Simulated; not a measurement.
# CH₂Al (quartet): PBE, r2SCAN, PBE0, B3LYP, wB97M-V over vertical spin and charge gaps, 6-31G, part 2 of 3

Gaussian basis; 6-31G, all electrons in the functionals. The steps go on from the part before.

## 14. PBE0, charge 0, sextet

Contents of in.yaml:

```yaml
crystal:
  periodic: [false, false, false]
  atoms:
    - {symbol: Al, position_ang: [0.000000, 0.000000, 0.695038]}
    - {symbol: C, position_ang: [0.000000, 0.000000, -1.252764]}
    - {symbol: H, position_ang: [0.000000, 0.916303, -1.838714]}
    - {symbol: H, position_ang: [0.000000, -0.916304, -1.838714]}
basis:
  gaussian: {orbitals: 6-31G}
magnetization: {spin_polarized: true, initial_magnetization: 5}
hamiltonian: {xc: {name: PBE0}}
output: {forces: true, orbitals: {seedname: orbitals}}
```

Launch:

```sh
> dft run in.yaml --threads 1 --pin off --events-out ev --progress --plain --max-ram 2393MiB
```

What it wrote:

```text
Functional definition: PBE0
  name "PBE0"
  cite "Adamo & Barone, J. Chem. Phys. 110, 6158 (1999) doi:10.1063/1.478522"
  cite "Perdew, Burke & Ernzerhof, Phys. Rev. Lett. 77, 3865 (1996) doi:10.1103/PhysRevLett.77.3865"
  parent pbe
  parameter a = 0.25
  parameter kappa = 0.804
  parameter beta = 0.06672455060314922
  exchange = (1 - a)*pbe_x(kappa = kappa, mu = beta*pi^2/3) + a*exact_x
  correlation = pbe_c(beta = beta)
329 factors; integrals over basis functions are off by at most 2.7e-4 eV
mean field evaluation 1: about -7649.6167 eV, gradient 8.9e0 eV
mean field evaluation 2: about -7649.8567 eV, gradient 6.7e0 eV
mean field evaluation 4: about -7650.1064 eV, gradient 4.6e-1 eV
mean field evaluation 8: about -7650.2021 eV, gradient 2.5e-2 eV
mean field evaluation 16: about -7650.2021 eV, gradient 1.1e-5 eV
mean field -7650.20212590 eV, -281.1397426334 hartree, gradient 1.1e-5 eV, S^2 8.753424; 0 other end points of the search recorded, 0 dependent functions left out
the calculation of the forces begins
reference -7650.20215257 eV, -281.1397436135 hartree; 13, 8 occupied and 13, 18 virtual orbitals, 329 factors
Total energy: -7650.20215257 eV, -281.1397436135 hartree
Atom 0 at     0.000000     0.000000     0.695038 Å, force     0.000000    -0.000000     5.104857 eV/Å
Atom 1 at     0.000000     0.000000    -1.252764 Å, force    -0.000000     0.000000    -7.059755 eV/Å
Atom 2 at     0.000000     0.916303    -1.838714 Å, force     0.000000     1.053942     0.977449 eV/Å
Atom 3 at     0.000000    -0.916304    -1.838714 Å, force     0.000000    -1.053942     0.977449 eV/Å
Dipole moment:    -0.000000    -0.000000    -0.928278 e Å
```

It took 0.96 s on 1 thread of Arm Neoverse V2, shared host.

From the report: ⟨S²⟩ of the determinant 8.753 (pure sextet: 8.75).

From charge 0, quartet: +624.8 kJ/mol.

Orbitals, density, ELF and potential are computed afterwards from the orbital file.

Frontier orbitals at PBE0/6-31G (alpha spin), with the share of their density that lies nearest to each atom:

```
orbital  energy (eV)                                    lies on
 HOMO-1        -4.19                                   Al1 87 %
   HOMO        -3.62                           Al1 88 %; C2 9 %
   LUMO         0.17  Al1 49 %; H3, H4 about 19 % each; C2 13 %
```

ELF in a plane through or near 4 of the atoms.

Ten even steps from ' ' (0.00) to '@' (1.00):
```
                                                        
                                                        
                                  ..::::::::..          
                    ..          ..--++****++==::..      
                  ==++++::      ..==**####**++==::      
                ==%%@@@@@@++    ::++##%%%%%%##++--      
              ..++@@@@@@@@%%::..::++##%%%%%%##++--..    
              ..==@@@@@@@@@@**--::::::::--++**++--      
                ::##@@@@@@%%##++::  ..--....--==::      
                  ::++**------**::  ######  ..::..      
                  ::++**------**::  ######  ..::..      
                ::##@@@@@@%%##++::  ..::....--==::      
              ..==@@@@@@@@@@**--::::::::--++**++--      
              ..++@@@@@@@@%%::..::++##%%%%%%##++--..    
                ==%%@@@@@@++    ::++##%%%%%%##++--      
                  ==++++::      ..==**####**++==::      
                    ..          ..--++****++==::..      
                                  ..::::::::..          
                                                        
                                                        
```
The map spans 8.7 Å across and 7.0 Å up, centred on the molecule. Atoms in the plane (x, y in Å): Al1 (1.8, 0.0), C2 (-0.2, 0.0), H3 (-0.8, 0.9), H4 (-0.8, -0.9).

log10 of the density (e/Å³) in the same plane.

Ten even steps from ' ' (-4.0) to '@' (1.5):
```
                              ..................        
                            ....::::::::::::::......    
                    ..........::::::::--::::::::::....  
                ..::::::::::::------------------::::....
              ..::----------------==========------::::..
            ..::--==++++++++========++++++======--::::..
            ..::--++********++++++++++++++++======--::..
          ..::--==++**######**++++++++****++++====--::::
          ..::--==++**########********##**++++++==--::::
          ..::--==++**##%%@@##******%%@@%%**++++==--::::
          ..::--==++**##%%@@##******%%@@%%**++++==--::::
          ..::--==++**########****++**##**++++++==--::::
          ..::--==++**######**++++++++****++++====--::::
            ..::--++********++++++++++++++++======--::..
            ..::--==++++++++========++++++======--::::..
              ..::----------------==========------::::..
                ..::::::::::::------------------::::....
                    ..........::::::::--::::::::::....  
                            ....::::::::::::::......    
                              ..................        
```
The map spans 8.7 Å across and 7.0 Å up, centred on the molecule. Atoms in the plane (x, y in Å): Al1 (1.8, 0.0), C2 (-0.2, 0.0), H3 (-0.8, 0.9), H4 (-0.8, -0.9).

On the surface of density 0.002 e/bohr³ the electrostatic potential runs from -0.89 V near Al1 to 2.45 V near H4.

The spin density lies nearest to Al1 59 %; C2 32 %.

## 15. PBE0, charge 1, triplet

in.yaml: that of step 14 with these lines changed.

```diff
@@ -9,3 +9,4 @@
   gaussian: {orbitals: 6-31G}
-magnetization: {spin_polarized: true, initial_magnetization: 5}
+total_charge: 1
+magnetization: {spin_polarized: true, initial_magnetization: 2}
 hamiltonian: {xc: {name: PBE0}}
```

The command is unchanged.

What it wrote:

```text
Functional definition: PBE0
  name "PBE0"
  cite "Adamo & Barone, J. Chem. Phys. 110, 6158 (1999) doi:10.1063/1.478522"
  cite "Perdew, Burke & Ernzerhof, Phys. Rev. Lett. 77, 3865 (1996) doi:10.1103/PhysRevLett.77.3865"
  parent pbe
  parameter a = 0.25
  parameter kappa = 0.804
  parameter beta = 0.06672455060314922
  exchange = (1 - a)*pbe_x(kappa = kappa, mu = beta*pi^2/3) + a*exact_x
  correlation = pbe_c(beta = beta)
329 factors; integrals over basis functions are off by at most 2.7e-4 eV
mean field evaluation 1: about -7640.6784 eV, gradient 4.0e1 eV
mean field evaluation 2: about -7621.4476 eV, gradient 5.6e1 eV
mean field evaluation 4: about -7650.6608 eV, gradient 1.1e0 eV
mean field evaluation 8: about -7650.7355 eV, gradient 2.9e-2 eV
mean field evaluation 16: about -7650.7355 eV, gradient 2.3e-5 eV
mean field -7650.73549084 eV, -281.1593434335 hartree, gradient 2.3e-5 eV, S^2 2.007960; 0 other end points of the search recorded, 0 dependent functions left out
the calculation of the forces begins
reference -7650.73551705 eV, -281.1593443967 hartree; 11, 9 occupied and 15, 17 virtual orbitals, 329 factors
Total energy: -7650.73551705 eV, -281.1593443967 hartree
Atom 0 at     0.000000     0.000000     0.695038 Å, force     0.000000    -0.000000     0.023184 eV/Å
Atom 1 at     0.000000     0.000000    -1.252764 Å, force    -0.000000     0.000000    -0.271614 eV/Å
Atom 2 at     0.000000     0.916303    -1.838714 Å, force     0.000000     0.250427     0.124215 eV/Å
Atom 3 at     0.000000    -0.916304    -1.838714 Å, force     0.000000    -0.250427     0.124215 eV/Å
Dipole moment:    -0.000000    -0.000000     0.399489 e Å
```

It took 0.9 s on 1 thread of Arm Neoverse V2, shared host.

From the report: ⟨S²⟩ of the determinant 2.008 (pure triplet: 2.00).

From charge 0, quartet: +573.3 kJ/mol.

## 16. PBE0, charge 1, quintet

in.yaml: that of step 15 with these lines changed.

```diff
@@ -10,3 +10,3 @@
 total_charge: 1
-magnetization: {spin_polarized: true, initial_magnetization: 2}
+magnetization: {spin_polarized: true, initial_magnetization: 4}
 hamiltonian: {xc: {name: PBE0}}
```

Same command.

What it wrote:

```text
Functional definition: PBE0
  name "PBE0"
  cite "Adamo & Barone, J. Chem. Phys. 110, 6158 (1999) doi:10.1063/1.478522"
  cite "Perdew, Burke & Ernzerhof, Phys. Rev. Lett. 77, 3865 (1996) doi:10.1103/PhysRevLett.77.3865"
  parent pbe
  parameter a = 0.25
  parameter kappa = 0.804
  parameter beta = 0.06672455060314922
  exchange = (1 - a)*pbe_x(kappa = kappa, mu = beta*pi^2/3) + a*exact_x
  correlation = pbe_c(beta = beta)
329 factors; integrals over basis functions are off by at most 2.7e-4 eV
mean field evaluation 1: about -7640.8286 eV, gradient 2.3e1 eV
mean field evaluation 2: about -7641.3250 eV, gradient 2.2e1 eV
mean field evaluation 4: about -7644.3690 eV, gradient 8.8e-1 eV
mean field evaluation 8: about -7644.4432 eV, gradient 4.3e-2 eV
mean field evaluation 16: about -7644.4432 eV, gradient 5.5e-5 eV
mean field -7644.44319648 eV, -280.9281058809 hartree, gradient 8.6e-6 eV, S^2 6.002573; 1 other end points of the search recorded, 0 dependent functions left out
the calculation of the forces begins
reference -7644.44322596 eV, -280.9281069642 hartree; 12, 8 occupied and 14, 18 virtual orbitals, 329 factors
Total energy: -7644.44322596 eV, -280.9281069642 hartree
Atom 0 at     0.000000     0.000000     0.695038 Å, force     0.000000    -0.000000     3.815372 eV/Å
Atom 1 at     0.000000     0.000000    -1.252764 Å, force    -0.000000     0.000000    -5.619826 eV/Å
Atom 2 at     0.000000     0.916303    -1.838714 Å, force    -0.000000     1.444136     0.902227 eV/Å
Atom 3 at     0.000000    -0.916304    -1.838714 Å, force     0.000000    -1.444136     0.902227 eV/Å
Dipole moment:    -0.000000    -0.000000    -0.315471 e Å
```

It took 1.2 s on 1 thread of Arm Neoverse V2, shared host.

From the report: ⟨S²⟩ of the determinant 6.003 (pure quintet: 6.00).

From charge 0, quartet: +1180.4 kJ/mol.

## 17. B3LYP, charge 0, quartet

in.yaml: that of step 16 with these lines changed.

```diff
@@ -9,5 +9,3 @@
   gaussian: {orbitals: 6-31G}
-total_charge: 1
-magnetization: {spin_polarized: true, initial_magnetization: 4}
-hamiltonian: {xc: {name: PBE0}}
-output: {forces: true, orbitals: {seedname: orbitals}}
+magnetization: {spin_polarized: true, initial_magnetization: 3}
+hamiltonian: {xc: {name: B3LYP}}
```

Same command.

What it wrote (excerpt; [...] marks lines left out):

```text
Functional definition: B3LYP
  name "B3LYP"
  cite "Stephens, Devlin, Chabalowski & Frisch, J. Phys. Chem. 98, 11623 (1994) doi:10.1021/j100096a001"
  cite "Becke, Phys. Rev. A 38, 3098 (1988) doi:10.1103/PhysRevA.38.3098"
  cite "Lee, Yang & Parr, Phys. Rev. B 37, 785 (1988) doi:10.1103/PhysRevB.37.785"
  cite "Vosko, Wilk & Nusair, Can. J. Phys. 58, 1200 (1980) doi:10.1139/p80-159"
[...]
329 factors; integrals over basis functions are off by at most 2.7e-4 eV
[...]
mean field -7661.61851391 eV, -281.5592871547 hartree, gradient 3.3e-5 eV, S^2 3.753443; 1 other end points of the search recorded, 0 dependent functions left out
reference -7661.61869664 eV, -281.5592938699 hartree; 12, 9 occupied and 14, 17 virtual orbitals, 329 factors
Total energy: -7661.61869664 eV, -281.5592938699 hartree
```

Wall time 0.9 s (1 thread of Arm Neoverse V2, shared host).

From the report: ⟨S²⟩ of the determinant 3.753 (pure quartet: 3.75).

## 18. B3LYP, charge 0, doublet

in.yaml: that of step 17 with these lines changed.

```diff
@@ -9,3 +9,3 @@
   gaussian: {orbitals: 6-31G}
-magnetization: {spin_polarized: true, initial_magnetization: 3}
+magnetization: {spin_polarized: true, initial_magnetization: 1}
 hamiltonian: {xc: {name: B3LYP}}
```

The command is unchanged.

What it wrote (excerpt; [...] marks lines left out):

```text
Functional definition: B3LYP
  name "B3LYP"
  cite "Stephens, Devlin, Chabalowski & Frisch, J. Phys. Chem. 98, 11623 (1994) doi:10.1021/j100096a001"
  cite "Becke, Phys. Rev. A 38, 3098 (1988) doi:10.1103/PhysRevA.38.3098"
  cite "Lee, Yang & Parr, Phys. Rev. B 37, 785 (1988) doi:10.1103/PhysRevB.37.785"
  cite "Vosko, Wilk & Nusair, Can. J. Phys. 58, 1200 (1980) doi:10.1139/p80-159"
[...]
329 factors; integrals over basis functions are off by at most 2.7e-4 eV
[...]
mean field -7663.66058529 eV, -281.6343318935 hartree, gradient 6.1e-6 eV, S^2 0.752678; 4 other end points of the search recorded, 0 dependent functions left out
reference -7663.66076576 eV, -281.6343385258 hartree; 11, 10 occupied and 15, 16 virtual orbitals, 329 factors
Total energy: -7663.66076576 eV, -281.6343385258 hartree
```

Run time: 1.7 s. Hardware: 1 thread of Arm Neoverse V2, shared host.

From the report: ⟨S²⟩ of the determinant 0.753 (pure doublet: 0.75).

From charge 0, quartet: -197.0 kJ/mol.

## 19. B3LYP, charge 0, sextet

in.yaml: that of step 18 with these lines changed.

```diff
@@ -9,3 +9,3 @@
   gaussian: {orbitals: 6-31G}
-magnetization: {spin_polarized: true, initial_magnetization: 1}
+magnetization: {spin_polarized: true, initial_magnetization: 5}
 hamiltonian: {xc: {name: B3LYP}}
```

Same command.

What it wrote (excerpt; [...] marks lines left out):

```text
Functional definition: B3LYP
  name "B3LYP"
  cite "Stephens, Devlin, Chabalowski & Frisch, J. Phys. Chem. 98, 11623 (1994) doi:10.1021/j100096a001"
  cite "Becke, Phys. Rev. A 38, 3098 (1988) doi:10.1103/PhysRevA.38.3098"
  cite "Lee, Yang & Parr, Phys. Rev. B 37, 785 (1988) doi:10.1103/PhysRevB.37.785"
  cite "Vosko, Wilk & Nusair, Can. J. Phys. 58, 1200 (1980) doi:10.1139/p80-159"
[...]
329 factors; integrals over basis functions are off by at most 2.7e-4 eV
[...]
mean field -7654.86124725 eV, -281.3109621852 hartree, gradient 1.5e-5 eV, S^2 8.752949; 0 other end points of the search recorded, 0 dependent functions left out
reference -7654.86144315 eV, -281.3109693842 hartree; 13, 8 occupied and 13, 18 virtual orbitals, 329 factors
Total energy: -7654.86144315 eV, -281.3109693842 hartree
```

Wall time 0.84 s (1 thread of Arm Neoverse V2, shared host).

From the report: ⟨S²⟩ of the determinant 8.753 (pure sextet: 8.75).

From charge 0, quartet: +652.0 kJ/mol.

## 20. B3LYP, charge 1, triplet

in.yaml: that of step 19 with these lines changed.

```diff
@@ -9,3 +9,4 @@
   gaussian: {orbitals: 6-31G}
-magnetization: {spin_polarized: true, initial_magnetization: 5}
+total_charge: 1
+magnetization: {spin_polarized: true, initial_magnetization: 2}
 hamiltonian: {xc: {name: B3LYP}}
```

The command is unchanged.

What it wrote (excerpt; [...] marks lines left out):

```text
Functional definition: B3LYP
  name "B3LYP"
  cite "Stephens, Devlin, Chabalowski & Frisch, J. Phys. Chem. 98, 11623 (1994) doi:10.1021/j100096a001"
  cite "Becke, Phys. Rev. A 38, 3098 (1988) doi:10.1103/PhysRevA.38.3098"
  cite "Lee, Yang & Parr, Phys. Rev. B 37, 785 (1988) doi:10.1103/PhysRevB.37.785"
  cite "Vosko, Wilk & Nusair, Can. J. Phys. 58, 1200 (1980) doi:10.1139/p80-159"
[...]
329 factors; integrals over basis functions are off by at most 2.7e-4 eV
[...]
mean field -7655.80756589 eV, -281.3457387538 hartree, gradient 1.8e-5 eV, S^2 2.006914; 0 other end points of the search recorded, 0 dependent functions left out
reference -7655.80775108 eV, -281.3457455593 hartree; 11, 9 occupied and 15, 17 virtual orbitals, 329 factors
Total energy: -7655.80775108 eV, -281.3457455593 hartree
```

Wall time 0.75 s (1 thread of Arm Neoverse V2, shared host).

From the report: ⟨S²⟩ of the determinant 2.007 (pure triplet: 2.00).

From charge 0, quartet: +560.7 kJ/mol.

## 21. B3LYP, charge 1, quintet

in.yaml: that of step 20 with these lines changed.

```diff
@@ -10,3 +10,3 @@
 total_charge: 1
-magnetization: {spin_polarized: true, initial_magnetization: 2}
+magnetization: {spin_polarized: true, initial_magnetization: 4}
 hamiltonian: {xc: {name: B3LYP}}
```

Same command.

What it wrote (excerpt; [...] marks lines left out):

```text
Functional definition: B3LYP
  name "B3LYP"
  cite "Stephens, Devlin, Chabalowski & Frisch, J. Phys. Chem. 98, 11623 (1994) doi:10.1021/j100096a001"
  cite "Becke, Phys. Rev. A 38, 3098 (1988) doi:10.1103/PhysRevA.38.3098"
  cite "Lee, Yang & Parr, Phys. Rev. B 37, 785 (1988) doi:10.1103/PhysRevB.37.785"
  cite "Vosko, Wilk & Nusair, Can. J. Phys. 58, 1200 (1980) doi:10.1139/p80-159"
[...]
329 factors; integrals over basis functions are off by at most 2.7e-4 eV
[...]
mean field -7649.26997240 eV, -281.1054866244 hartree, gradient 3.6e-6 eV, S^2 6.002294; 1 other end points of the search recorded, 0 dependent functions left out
reference -7649.27017007 eV, -281.1054938886 hartree; 12, 8 occupied and 14, 18 virtual orbitals, 329 factors
Total energy: -7649.27017007 eV, -281.1054938886 hartree
```

Run time: 0.99 s. Hardware: 1 thread of Arm Neoverse V2, shared host.

From the report: ⟨S²⟩ of the determinant 6.002 (pure quintet: 6.00).

From charge 0, quartet: +1191.5 kJ/mol.

## 22. wB97M-V, charge 0, quartet

in.yaml: that of step 21 with these lines changed.

```diff
@@ -9,4 +9,4 @@
   gaussian: {orbitals: 6-31G}
-total_charge: 1
-magnetization: {spin_polarized: true, initial_magnetization: 4}
-hamiltonian: {xc: {name: B3LYP}}
+magnetization: {spin_polarized: true, initial_magnetization: 3}
+hamiltonian: {xc: {name: wB97M-V}}
+output: {forces: true, orbitals: {seedname: orbitals}}
```

Launched as before.

What it wrote:

```text
Functional definition: wB97M-V
  name "wB97M-V"
  cite "Mardirossian & Head-Gordon, J. Chem. Phys. 144, 214110 (2016) doi:10.1063/1.4952647"
  cite "Becke, J. Chem. Phys. 107, 8554 (1997) doi:10.1063/1.475007"
  cite "Vydrov & Van Voorhis, J. Chem. Phys. 133, 244103 (2010) doi:10.1063/1.3521275"
  # Of w^i u^j: cxij and so on, Table III.
  parameter omega = 0.3/bohr
  parameter cx = 0.15
  parameter cx01 = 1.007
  parameter cx10 = 0.259
  parameter css00 = 0.443
  parameter css04 = -1.437
  parameter css10 = -4.535
  parameter css20 = -3.390
  parameter css43 = 4.278
  parameter cos00 = 1.000
  parameter cos10 = 1.358
  parameter cos20 = 2.924
  parameter cos21 = -8.812
  parameter cos60 = -1.390
  parameter cos61 = 9.142
  parameter b = 6.0
  parameter c = 0.01
  gx(w, u) = 1 - cx + cx01*u + cx10*w
  gss(w, u) = css00 + css04*u^4 + css10*w + css20*w^2 + css43*w^4*u^3
  gos(w, u) = cos00 + cos10*w + (cos20 + cos21*u)*w^2 + (cos60 + cos61*u)*w^6
  exchange = spin_sum(e_x_unif_sr(omega)*gx(b97_w, b97_u_x)) + cx*exact_x_sr(omega) + exact_x_lr(omega)
  correlation = spin_sum(e_c_pw_mod_same_spin*gss(b97_w, b97_u_same))
      + integral(e_c_pw_mod_opposite_spin*gos(b97_w_opposite, b97_u_opposite)) + vv10(b, c)
329 factors; integrals over basis functions are off by at most 2.7e-4 eV
134 factors; integrals over basis functions are off by at most 4.0e-6 eV
mean field evaluation 1: about -7658.5468 eV, gradient 1.3e1 eV
mean field evaluation 2: about -7659.0863 eV, gradient 9.8e0 eV
mean field evaluation 4: about -7659.6963 eV, gradient 3.9e-1 eV
mean field evaluation 8: about -7659.7407 eV, gradient 5.7e-2 eV
mean field evaluation 16: about -7659.7409 eV, gradient 2.2e-5 eV
mean field -7659.74087615 eV, -281.4902852396 hartree, gradient 2.2e-5 eV, S^2 3.753594; 1 other end points of the search recorded, 0 dependent functions left out
the calculation of the forces begins
reference -7659.74090948 eV, -281.4902864646 hartree; 12, 9 occupied and 14, 17 virtual orbitals, 329 factors
Total energy: -7659.74090948 eV, -281.4902864646 hartree
Atom 0 at     0.000000     0.000000     0.695038 Å, force     0.000000     0.000000     0.391846 eV/Å
Atom 1 at     0.000000     0.000000    -1.252764 Å, force     0.000000     0.000000    -0.443003 eV/Å
Atom 2 at     0.000000     0.916303    -1.838714 Å, force     0.000000     0.076879     0.025578 eV/Å
Atom 3 at     0.000000    -0.916304    -1.838714 Å, force    -0.000000    -0.076879     0.025578 eV/Å
Dipole moment:    -0.000000    -0.000000    -0.118533 e Å
```

Run time: 5.5 s. Hardware: 1 thread of Arm Neoverse V2, shared host.

From the report: ⟨S²⟩ of the determinant 3.754 (pure quartet: 3.75).

[end of part 2 of 3]
